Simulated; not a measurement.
Question: BaTiO3 in space group P4mm (No. 99; Ba on 1b, Ti on 1a, O on 2c, O on 1a) is relaxed with the unnamed program at the PBEsol level (PAW). What lattice parameters of the conventional cell result?

Answer: a = 3.955 Å, c = 4.046 Å.

Question: Give the free coordinates with the occupied sites.

Answer: In one choice of origin and axes:

| atom | site | symmetry | x | y | z |
|---|---|---|---|---|---|
| Ba | 1b | 4mm | 0.5000 | 0.5000 | 0.5827 |
| Ti | 1a | 4mm | 0.0000 | 0.0000 | 0.0979 |
| O | 2c | 2mm. | 0.0000 | 0.5000 | 0.0633 |
| O | 1a | 4mm | 0.0000 | 0.0000 | 0.5527 |

Question: Is it a metal or does it have a gap at this level?

Answer: A gap of 1.85 eV, indirect.

Measured, for comparison: gap (eV) 3.26 [optical gap; temperature not stated; as given in Jiangang He, Cesare Franchini, Journal of Physics Condensed Matter (2017), arXiv:1706.08159] against 1.85. The calculation is for a static lattice.

The PBEsol relaxation kept the symmetry of its start. No spin polarisation was allowed. Scalar-relativistic: spin–orbit coupling is off unless named, which matters more the heavier the elements.

Potentials: the earlier of the program's two PAW sets. The files were generated under PBE; for other functionals the program regenerates the frozen cores, and for LDA and PBEsol the local potential too.
